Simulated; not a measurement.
# AlH2O (quartet): wB97M-V, B2PLYP, RPA-PBE over vertical spin and charge gaps and displaced geometries, cc-pVDZ

How well do these functionals follow the top wave-function level for AlH2O (quartet) over vertical spin and charge gaps and displaced geometries?

Computed with an electronic-structure code, Gaussian basis. Level: cc-pVDZ, all electrons in the functionals, frozen cores in the correlation of double hybrids and RPA.

To be run: wB97M-V, B2PLYP, RPA-PBE, at charge 0, quartet; charge 0, doublet; charge 0, sextet; charge 1, triplet; charge 1, quintet; displaced geometry v1; displaced geometry v2.

37 further runs of the same task are left out: 16 for a known fault of the program, 10 that didn't finish, 11 set aside as unsound or not needed.

## 1. The system

The geometry is a PBE0/def2-TZVP stationary point (not a proven minimum).

4 atoms, charge 0, spin multiplicity 4.

Atoms are counted from 1 here; the program's logs count them from 0.

Bond lengths: Al1–O2 1.747 Å, Al1–H3 1.777 Å, Al1–H4 1.777 Å. Angles: O2–Al1–H3 65.9°, O2–Al1–H4 65.9°, H3–Al1–H4 131.8°.

No dispersion term is added; wB97M-V holds VV10 nonlocal correlation.

The geometry shown and the zero of energy belong to the point charge 0, quartet. The yardstick, UCCSDT(Q), and other wave-function levels (R restricted, U unrestricted, valence and pair active spaces) come from earlier runs.

## 2. wB97M-V, charge 0, quartet

The input, in.yaml:

```yaml
crystal:
  periodic: [false, false, false]
  atoms:
    - {symbol: Al, position_ang: [0.000000, 0.000000, 0.653528]}
    - {symbol: O, position_ang: [0.000000, 0.000000, -1.093006]}
    - {symbol: H, position_ang: [0.000000, -1.622098, -0.072304]}
    - {symbol: H, position_ang: [0.000000, 1.622098, -0.072304]}
basis:
  gaussian: {orbitals: cc-pVDZ}
magnetization: {spin_polarized: true, initial_magnetization: 3}
hamiltonian: {xc: {name: wB97M-V}}
output: {forces: true, orbitals: {seedname: orbitals}}
```

Run with:

```console
$ dft run in.yaml --threads 1 --pin off --events-out ev --progress --plain --max-ram 2393MiB
```

The log of the run, cut to the lines that bear on the results:

```text
Functional definition: wB97M-V
  name "wB97M-V"
  cite "Mardirossian & Head-Gordon, J. Chem. Phys. 144, 214110 (2016) doi:10.1063/1.4952647"
  cite "Becke, J. Chem. Phys. 107, 8554 (1997) doi:10.1063/1.475007"
  cite "Vydrov & Van Voorhis, J. Chem. Phys. 133, 244103 (2010) doi:10.1063/1.3521275"
  # Of w^i u^j: cxij and so on, Table III.
[...]
  gx(w, u) = 1 - cx + cx01*u + cx10*w
  gss(w, u) = css00 + css04*u^4 + css10*w + css20*w^2 + css43*w^4*u^3
  gos(w, u) = cos00 + cos10*w + (cos20 + cos21*u)*w^2 + (cos60 + cos61*u)*w^6
[...]
      + integral(e_c_pw_mod_opposite_spin*gos(b97_w_opposite, b97_u_opposite)) + vv10(b, c)
397 factors; integrals over basis functions are off by at most 1.1e-3 eV
131 factors; integrals over basis functions are off by at most 9.8e-6 eV
[...]
mean field -8669.09302516 eV, -318.5832925522 hartree, gradient 2.4e-5 eV, S^2 3.767549; 1 other end points of the search recorded, 0 dependent functions left out
[...]
reference -8669.09306445 eV, -318.5832939964 hartree; 13, 10 occupied and 29, 32 virtual orbitals, 397 factors
Total energy: -8669.09306445 eV, -318.5832939964 hartree
Atom 0 at     0.000000     0.000000     0.653528 Å, force     0.000000    -0.000000     1.218455 eV/Å
Atom 1 at     0.000000     0.000000    -1.093006 Å, force     0.000000     0.000000    -1.192029 eV/Å
Atom 2 at     0.000000    -1.622098    -0.072304 Å, force     0.000000    -0.164379    -0.013213 eV/Å
Atom 3 at     0.000000     1.622098    -0.072304 Å, force     0.000000     0.164379    -0.013213 eV/Å
Dipole moment:     0.000000     0.000000     0.448032 e Å
```

Wall time 6.5 s (1 thread of Arm Neoverse V2, shared host).

From the report: ⟨S²⟩ of the determinant 3.768 (pure quartet: 3.75).

## 3. wB97M-V, charge 0, doublet

Changes to in.yaml since step 2:

```diff
@@ -9,4 +9,4 @@
   gaussian: {orbitals: cc-pVDZ}
-magnetization: {spin_polarized: true, initial_magnetization: 3}
+magnetization: {spin_polarized: true, initial_magnetization: 1}
 hamiltonian: {xc: {name: wB97M-V}}
-output: {forces: true, orbitals: {seedname: orbitals}}
+output: {orbitals: {seedname: orbitals}}
```

Same command.

The log of the run, cut to the lines that bear on the results:

```text
Functional definition: wB97M-V
  name "wB97M-V"
  cite "Mardirossian & Head-Gordon, J. Chem. Phys. 144, 214110 (2016) doi:10.1063/1.4952647"
  cite "Becke, J. Chem. Phys. 107, 8554 (1997) doi:10.1063/1.475007"
  cite "Vydrov & Van Voorhis, J. Chem. Phys. 133, 244103 (2010) doi:10.1063/1.3521275"
  # Of w^i u^j: cxij and so on, Table III.
[...]
  gx(w, u) = 1 - cx + cx01*u + cx10*w
  gss(w, u) = css00 + css04*u^4 + css10*w + css20*w^2 + css43*w^4*u^3
  gos(w, u) = cos00 + cos10*w + (cos20 + cos21*u)*w^2 + (cos60 + cos61*u)*w^6
[...]
      + integral(e_c_pw_mod_opposite_spin*gos(b97_w_opposite, b97_u_opposite)) + vv10(b, c)
393 factors; integrals over basis functions are off by at most 1.1e-3 eV
131 factors; integrals over basis functions are off by at most 9.8e-6 eV
[...]
mean field -8670.63769600 eV, -318.6400581587 hartree, gradient 2.6e-5 eV, S^2 0.775001; 1 other end points of the search recorded, 0 dependent functions left out
reference -8670.63773625 eV, -318.6400596378 hartree; 12, 11 occupied and 30, 31 virtual orbitals, 393 factors
Total energy: -8670.63773625 eV, -318.6400596378 hartree
```

It took 7 s on 1 thread of Arm Neoverse V2, shared host.

From the report: ⟨S²⟩ of the determinant 0.775 (pure doublet: 0.75).

From charge 0, quartet: -35.6 kcal/mol.

## 4. wB97M-V, charge 0, sextet

Changes to in.yaml since step 3:

```diff
@@ -9,3 +9,3 @@
   gaussian: {orbitals: cc-pVDZ}
-magnetization: {spin_polarized: true, initial_magnetization: 1}
+magnetization: {spin_polarized: true, initial_magnetization: 5}
 hamiltonian: {xc: {name: wB97M-V}}
```

Launched as before.

The log of the run, cut to the lines that bear on the results:

```text
Functional definition: wB97M-V
  name "wB97M-V"
  cite "Mardirossian & Head-Gordon, J. Chem. Phys. 144, 214110 (2016) doi:10.1063/1.4952647"
  cite "Becke, J. Chem. Phys. 107, 8554 (1997) doi:10.1063/1.475007"
  cite "Vydrov & Van Voorhis, J. Chem. Phys. 133, 244103 (2010) doi:10.1063/1.3521275"
  # Of w^i u^j: cxij and so on, Table III.
[...]
  gx(w, u) = 1 - cx + cx01*u + cx10*w
  gss(w, u) = css00 + css04*u^4 + css10*w + css20*w^2 + css43*w^4*u^3
  gos(w, u) = cos00 + cos10*w + (cos20 + cos21*u)*w^2 + (cos60 + cos61*u)*w^6
[...]
      + integral(e_c_pw_mod_opposite_spin*gos(b97_w_opposite, b97_u_opposite)) + vv10(b, c)
397 factors; integrals over basis functions are off by at most 1.1e-3 eV
131 factors; integrals over basis functions are off by at most 9.8e-6 eV
[...]
mean field -8664.36706343 eV, -318.4096166623 hartree, gradient 4.9e-5 eV, S^2 8.759031; 1 other end points of the search recorded, 0 dependent functions left out
reference -8664.36709960 eV, -318.4096179914 hartree; 14, 9 occupied and 28, 33 virtual orbitals, 397 factors
Total energy: -8664.36709960 eV, -318.4096179914 hartree
```

Run time: 5.5 s. Hardware: 1 thread of Arm Neoverse V2, shared host.

From the report: ⟨S²⟩ of the determinant 8.759 (pure sextet: 8.75).

From charge 0, quartet: +109.0 kcal/mol.

## 5. wB97M-V, charge 1, triplet

Changes to in.yaml since step 4:

```diff
@@ -9,4 +9,5 @@
   gaussian: {orbitals: cc-pVDZ}
-magnetization: {spin_polarized: true, initial_magnetization: 5}
+total_charge: 1
+magnetization: {spin_polarized: true, initial_magnetization: 2}
 hamiltonian: {xc: {name: wB97M-V}}
-output: {orbitals: {seedname: orbitals}}
+output: {forces: true, orbitals: {seedname: orbitals}}
```

Launched as before.

The log of the run, cut to the lines that bear on the results:

```text
Functional definition: wB97M-V
  name "wB97M-V"
  cite "Mardirossian & Head-Gordon, J. Chem. Phys. 144, 214110 (2016) doi:10.1063/1.4952647"
  cite "Becke, J. Chem. Phys. 107, 8554 (1997) doi:10.1063/1.475007"
  cite "Vydrov & Van Voorhis, J. Chem. Phys. 133, 244103 (2010) doi:10.1063/1.3521275"
  # Of w^i u^j: cxij and so on, Table III.
[...]
  gx(w, u) = 1 - cx + cx01*u + cx10*w
  gss(w, u) = css00 + css04*u^4 + css10*w + css20*w^2 + css43*w^4*u^3
  gos(w, u) = cos00 + cos10*w + (cos20 + cos21*u)*w^2 + (cos60 + cos61*u)*w^6
[...]
      + integral(e_c_pw_mod_opposite_spin*gos(b97_w_opposite, b97_u_opposite)) + vv10(b, c)
393 factors; integrals over basis functions are off by at most 1.1e-3 eV
131 factors; integrals over basis functions are off by at most 9.8e-6 eV
[...]
mean field -8661.15306529 eV, -318.2915044089 hartree, gradient 3.7e-6 eV, S^2 2.014925; 2 other end points of the search recorded, 0 dependent functions left out
[...]
reference -8661.15310570 eV, -318.2915058941 hartree; 12, 10 occupied and 30, 32 virtual orbitals, 393 factors
Total energy: -8661.15310570 eV, -318.2915058941 hartree
Atom 0 at     0.000000     0.000000     0.653528 Å, force     0.000000     0.000000    -0.100262 eV/Å
Atom 1 at     0.000000     0.000000    -1.093006 Å, force     0.000000     0.000000    -2.089196 eV/Å
Atom 2 at     0.000000    -1.622098    -0.072304 Å, force     0.000000     0.886110     1.094729 eV/Å
Atom 3 at     0.000000     1.622098    -0.072304 Å, force     0.000000    -0.886110     1.094729 eV/Å
Dipole moment:     0.000000     0.000000     0.998983 e Å
```

Run time: 7.5 s. Hardware: 1 thread of Arm Neoverse V2, shared host.

From the report: ⟨S²⟩ of the determinant 2.015 (pure triplet: 2.00).

From charge 0, quartet: +183.1 kcal/mol.

## 6. wB97M-V, charge 1, quintet

Changes to in.yaml since step 5:

```diff
@@ -10,3 +10,3 @@
 total_charge: 1
-magnetization: {spin_polarized: true, initial_magnetization: 2}
+magnetization: {spin_polarized: true, initial_magnetization: 4}
 hamiltonian: {xc: {name: wB97M-V}}
```

Same command.

The log of the run, cut to the lines that bear on the results:

```text
Functional definition: wB97M-V
  name "wB97M-V"
  cite "Mardirossian & Head-Gordon, J. Chem. Phys. 144, 214110 (2016) doi:10.1063/1.4952647"
  cite "Becke, J. Chem. Phys. 107, 8554 (1997) doi:10.1063/1.475007"
  cite "Vydrov & Van Voorhis, J. Chem. Phys. 133, 244103 (2010) doi:10.1063/1.3521275"
  # Of w^i u^j: cxij and so on, Table III.
[...]
  gx(w, u) = 1 - cx + cx01*u + cx10*w
  gss(w, u) = css00 + css04*u^4 + css10*w + css20*w^2 + css43*w^4*u^3
  gos(w, u) = cos00 + cos10*w + (cos20 + cos21*u)*w^2 + (cos60 + cos61*u)*w^6
[...]
      + integral(e_c_pw_mod_opposite_spin*gos(b97_w_opposite, b97_u_opposite)) + vv10(b, c)
393 factors; integrals over basis functions are off by at most 1.1e-3 eV
131 factors; integrals over basis functions are off by at most 9.8e-6 eV
[...]
mean field -8658.37418529 eV, -318.1893824527 hartree, gradient 2.7e-5 eV, S^2 6.012162; 1 other end points of the search recorded, 0 dependent functions left out
[...]
reference -8658.37422277 eV, -318.1893838298 hartree; 13, 9 occupied and 29, 33 virtual orbitals, 393 factors
Total energy: -8658.37422277 eV, -318.1893838298 hartree
Atom 0 at     0.000000     0.000000     0.653528 Å, force    -0.000000    -0.000000     4.617445 eV/Å
Atom 1 at     0.000000     0.000000    -1.093006 Å, force     0.000000     0.000000    -3.498419 eV/Å
Atom 2 at     0.000000    -1.622098    -0.072304 Å, force     0.000000    -1.146342    -0.559513 eV/Å
Atom 3 at     0.000000     1.622098    -0.072304 Å, force     0.000000     1.146342    -0.559513 eV/Å
Dipole moment:     0.000000     0.000000     0.493748 e Å
```

Run time: 6 s. Hardware: 1 thread of Arm Neoverse V2, shared host.

From the report: ⟨S²⟩ of the determinant 6.012 (pure quintet: 6.00).

From charge 0, quartet: +247.2 kcal/mol.

## 7. wB97M-V, displaced geometry v1

The input, in.yaml:

```yaml
crystal:
  periodic: [false, false, false]
  atoms:
    - {symbol: Al, position_ang: [0.000487, 0.005213, 0.659235]}
    - {symbol: O, position_ang: [-0.000346, -0.010930, -1.098452]}
    - {symbol: H, position_ang: [0.047618, -1.573718, -0.120363]}
    - {symbol: H, position_ang: [-0.055159, 1.607664, -0.090561]}
basis:
  gaussian: {orbitals: cc-pVDZ}
magnetization: {spin_polarized: true, initial_magnetization: 3}
hamiltonian: {xc: {name: wB97M-V}}
output: {forces: true, orbitals: {seedname: orbitals}}
```

The command is unchanged.

The log of the run, cut to the lines that bear on the results:

```text
Functional definition: wB97M-V
  name "wB97M-V"
  cite "Mardirossian & Head-Gordon, J. Chem. Phys. 144, 214110 (2016) doi:10.1063/1.4952647"
  cite "Becke, J. Chem. Phys. 107, 8554 (1997) doi:10.1063/1.475007"
  cite "Vydrov & Van Voorhis, J. Chem. Phys. 133, 244103 (2010) doi:10.1063/1.3521275"
  # Of w^i u^j: cxij and so on, Table III.
[...]
  gx(w, u) = 1 - cx + cx01*u + cx10*w
  gss(w, u) = css00 + css04*u^4 + css10*w + css20*w^2 + css43*w^4*u^3
  gos(w, u) = cos00 + cos10*w + (cos20 + cos21*u)*w^2 + (cos60 + cos61*u)*w^6
[...]
      + integral(e_c_pw_mod_opposite_spin*gos(b97_w_opposite, b97_u_opposite)) + vv10(b, c)
394 factors; integrals over basis functions are off by at most 1.1e-3 eV
131 factors; integrals over basis functions are off by at most 1.2e-5 eV
[...]
mean field -8669.09008469 eV, -318.5831844922 hartree, gradient 3.7e-5 eV, S^2 3.766814; 2 other end points of the search recorded, 0 dependent functions left out
[...]
reference -8669.09012383 eV, -318.5831859305 hartree; 13, 10 occupied and 29, 32 virtual orbitals, 394 factors
Total energy: -8669.09012383 eV, -318.5831859305 hartree
Atom 0 at     0.000487     0.005213     0.659235 Å, force     0.002898     0.044989     1.028075 eV/Å
Atom 1 at    -0.000346    -0.010930    -1.098452 Å, force    -0.001359     0.108595    -1.107661 eV/Å
Atom 2 at     0.047618    -1.573718    -0.120363 Å, force     0.007150    -0.327406     0.066442 eV/Å
Atom 3 at    -0.055159     1.607664    -0.090561 Å, force    -0.008690     0.173821     0.013145 eV/Å
Dipole moment:     0.000892     0.001791     0.457028 e Å
```

It took 7.5 s on 1 thread of Arm Neoverse V2, shared host.

From the report: ⟨S²⟩ of the determinant 3.767 (pure quartet: 3.75).

From charge 0, quartet: +0.1 kcal/mol.

## 8. wB97M-V, displaced geometry v2

The input, in.yaml:

```yaml
crystal:
  periodic: [false, false, false]
  atoms:
    - {symbol: Al, position_ang: [0.060716, -0.000662, 0.648845]}
    - {symbol: O, position_ang: [-0.104158, 0.007712, -1.086095]}
    - {symbol: H, position_ang: [-0.027538, -1.646810, -0.073574]}
    - {symbol: H, position_ang: [0.055571, 1.542116, -0.055360]}
basis:
  gaussian: {orbitals: cc-pVDZ}
magnetization: {spin_polarized: true, initial_magnetization: 3}
hamiltonian: {xc: {name: wB97M-V}}
output: {forces: true, orbitals: {seedname: orbitals}}
```

Launched as before.

The log of the run, cut to the lines that bear on the results:

```text
Functional definition: wB97M-V
  name "wB97M-V"
  cite "Mardirossian & Head-Gordon, J. Chem. Phys. 144, 214110 (2016) doi:10.1063/1.4952647"
  cite "Becke, J. Chem. Phys. 107, 8554 (1997) doi:10.1063/1.475007"
  cite "Vydrov & Van Voorhis, J. Chem. Phys. 133, 244103 (2010) doi:10.1063/1.3521275"
  # Of w^i u^j: cxij and so on, Table III.
[...]
  gx(w, u) = 1 - cx + cx01*u + cx10*w
  gss(w, u) = css00 + css04*u^4 + css10*w + css20*w^2 + css43*w^4*u^3
  gos(w, u) = cos00 + cos10*w + (cos20 + cos21*u)*w^2 + (cos60 + cos61*u)*w^6
[...]
      + integral(e_c_pw_mod_opposite_spin*gos(b97_w_opposite, b97_u_opposite)) + vv10(b, c)
395 factors; integrals over basis functions are off by at most 1.1e-3 eV
131 factors; integrals over basis functions are off by at most 1.1e-5 eV
[...]
mean field -8669.06070266 eV, -318.5821047222 hartree, gradient 4.3e-5 eV, S^2 3.766756; 2 other end points of the search recorded, 0 dependent functions left out
[...]
reference -8669.06074200 eV, -318.5821061680 hartree; 13, 10 occupied and 29, 32 virtual orbitals, 395 factors
Total energy: -8669.06074200 eV, -318.5821061680 hartree
Atom 0 at     0.060716    -0.000662     0.648845 Å, force     0.105648    -0.333058     1.536782 eV/Å
Atom 1 at    -0.104158     0.007712    -1.086095 Å, force    -0.152333    -0.171873    -1.360933 eV/Å
Atom 2 at    -0.027538    -1.646810    -0.073574 Å, force     0.011129    -0.114540    -0.071306 eV/Å
Atom 3 at     0.055571     1.542116    -0.055360 Å, force     0.035556     0.619471    -0.104544 eV/Å
Dipole moment:     0.037137    -0.008070     0.430140 e Å
```

Run time: 7.5 s. Hardware: 1 thread of Arm Neoverse V2, shared host.

From the report: ⟨S²⟩ of the determinant 3.767 (pure quartet: 3.75).

From charge 0, quartet: +0.7 kcal/mol.

## 9. B2PLYP, charge 0, quartet

The input, in.yaml:

```yaml
crystal:
  periodic: [false, false, false]
  atoms:
    - {symbol: Al, position_ang: [0.000000, 0.000000, 0.653528]}
    - {symbol: O, position_ang: [0.000000, 0.000000, -1.093006]}
    - {symbol: H, position_ang: [0.000000, -1.622098, -0.072304]}
    - {symbol: H, position_ang: [0.000000, 1.622098, -0.072304]}
basis:
  gaussian: {orbitals: cc-pVDZ}
magnetization: {spin_polarized: true, initial_magnetization: 3}
hamiltonian: {xc: {name: B2PLYP}}
correlation: {electrons: outside_noble_gas}
```

Launched as before.

The log of the run, cut to the lines that bear on the results:

```text
Functional definition: B2PLYP
  name "B2PLYP"
  cite "Grimme, J. Chem. Phys. 124, 034108 (2006) doi:10.1063/1.2148954"
  cite "Becke, Phys. Rev. A 38, 3098 (1988) doi:10.1103/PhysRevA.38.3098"
  cite "Lee, Yang & Parr, Phys. Rev. B 37, 785 (1988) doi:10.1103/PhysRevB.37.785"
[...]
397 factors; integrals over basis functions are off by at most 1.1e-3 eV
[...]
mean field -8663.36411284 eV, -318.3727589078 hartree, gradient 2.5e-6 eV, S^2 3.787748; 4 other end points of the search recorded, 0 dependent functions left out
6 core orbitals not correlated: weight in the atoms' cores, before any rotation towards them, 1.000 or more for the frozen orbitals, at most 0.000 for the correlated occupied ones
reference -8663.36424193 eV, -318.3727636516 hartree; 7, 4 occupied and 29, 32 virtual orbitals, 397 factors
second order -7.68173210 eV of doubles, -0.00000000 eV of singles
Total energy: -8665.43830959 eV, -318.4489842325 hartree
```

It took 2.1 s on 1 thread of Arm Neoverse V2, shared host.

From the report: ⟨S²⟩ of the determinant 3.788 (pure quartet: 3.75).

## 10. B2PLYP, charge 0, doublet

Changes to in.yaml since step 9:

```diff
@@ -9,3 +9,3 @@
   gaussian: {orbitals: cc-pVDZ}
-magnetization: {spin_polarized: true, initial_magnetization: 3}
+magnetization: {spin_polarized: true, initial_magnetization: 1}
 hamiltonian: {xc: {name: B2PLYP}}
```

Same command.

The log of the run, cut to the lines that bear on the results:

```text
Functional definition: B2PLYP
  name "B2PLYP"
  cite "Grimme, J. Chem. Phys. 124, 034108 (2006) doi:10.1063/1.2148954"
  cite "Becke, Phys. Rev. A 38, 3098 (1988) doi:10.1103/PhysRevA.38.3098"
  cite "Lee, Yang & Parr, Phys. Rev. B 37, 785 (1988) doi:10.1103/PhysRevB.37.785"
[...]
393 factors; integrals over basis functions are off by at most 1.1e-3 eV
[...]
mean field -8664.50713871 eV, -318.4147643338 hartree, gradient 4.2e-6 eV, S^2 0.840168; 8 other end points of the search recorded, 0 dependent functions left out
6 core orbitals not correlated: weight in the atoms' cores, before any rotation towards them, 1.000 or more for the frozen orbitals, at most 0.000 for the correlated occupied ones
reference -8664.50726607 eV, -318.4147690141 hartree; 6, 5 occupied and 30, 31 virtual orbitals, 393 factors
second order -8.29573238 eV of doubles, -0.00000000 eV of singles
Total energy: -8666.74711381 eV, -318.4970819004 hartree
```

It took 7 s on 1 thread of Arm Neoverse V2, shared host.

From the report: ⟨S²⟩ of the determinant 0.840 (pure doublet: 0.75).

From charge 0, quartet: -30.2 kcal/mol.

## 11. B2PLYP, charge 0, sextet

Changes to in.yaml since step 10:

```diff
@@ -9,3 +9,3 @@
   gaussian: {orbitals: cc-pVDZ}
-magnetization: {spin_polarized: true, initial_magnetization: 1}
+magnetization: {spin_polarized: true, initial_magnetization: 5}
 hamiltonian: {xc: {name: B2PLYP}}
```

Same command.

The log of the run, cut to the lines that bear on the results:

```text
Functional definition: B2PLYP
  name "B2PLYP"
  cite "Grimme, J. Chem. Phys. 124, 034108 (2006) doi:10.1063/1.2148954"
  cite "Becke, Phys. Rev. A 38, 3098 (1988) doi:10.1103/PhysRevA.38.3098"
  cite "Lee, Yang & Parr, Phys. Rev. B 37, 785 (1988) doi:10.1103/PhysRevB.37.785"
[...]
397 factors; integrals over basis functions are off by at most 1.1e-3 eV
[...]
mean field -8659.31375095 eV, -318.2239108536 hartree, gradient 2.6e-6 eV, S^2 8.767062; 2 other end points of the search recorded, 0 dependent functions left out
6 core orbitals not correlated: weight in the atoms' cores, before any rotation towards them, 1.000 or more for the frozen orbitals, at most 0.000 for the correlated occupied ones
reference -8659.31387827 eV, -318.2239155325 hartree; 8, 3 occupied and 28, 33 virtual orbitals, 397 factors
second order -6.04982571 eV of doubles, -0.00000000 eV of singles
Total energy: -8660.94733121 eV, -318.2839438210 hartree
```

It took 1.4 s on 1 thread of Arm Neoverse V2, shared host.

From the report: ⟨S²⟩ of the determinant 8.767 (pure sextet: 8.75).

From charge 0, quartet: +103.6 kcal/mol.

## 12. B2PLYP, charge 1, triplet

Changes to in.yaml since step 11:

```diff
@@ -9,3 +9,4 @@
   gaussian: {orbitals: cc-pVDZ}
-magnetization: {spin_polarized: true, initial_magnetization: 5}
+total_charge: 1
+magnetization: {spin_polarized: true, initial_magnetization: 2}
 hamiltonian: {xc: {name: B2PLYP}}
```

Same command.

The log of the run, cut to the lines that bear on the results:

```text
Functional definition: B2PLYP
  name "B2PLYP"
  cite "Grimme, J. Chem. Phys. 124, 034108 (2006) doi:10.1063/1.2148954"
  cite "Becke, Phys. Rev. A 38, 3098 (1988) doi:10.1103/PhysRevA.38.3098"
  cite "Lee, Yang & Parr, Phys. Rev. B 37, 785 (1988) doi:10.1103/PhysRevB.37.785"
[...]
393 factors; integrals over basis functions are off by at most 1.1e-3 eV
[...]
mean field -8655.37521595 eV, -318.0791723622 hartree, gradient 2.5e-6 eV, S^2 2.025416; 4 other end points of the search recorded, 0 dependent functions left out
6 core orbitals not correlated: weight in the atoms' cores, before any rotation towards them, 1.000 or more for the frozen orbitals, at most 0.000 for the correlated occupied ones
reference -8655.37534305 eV, -318.0791770330 hartree; 6, 4 occupied and 30, 32 virtual orbitals, 393 factors
second order -7.21616331 eV of doubles, -0.00000000 eV of singles
Total energy: -8657.32370714 eV, -318.1507780928 hartree
```

It took 3.2 s on 1 thread of Arm Neoverse V2, shared host.

From the report: ⟨S²⟩ of the determinant 2.025 (pure triplet: 2.00).

From charge 0, quartet: +187.1 kcal/mol.

[end of part 1 of 2]
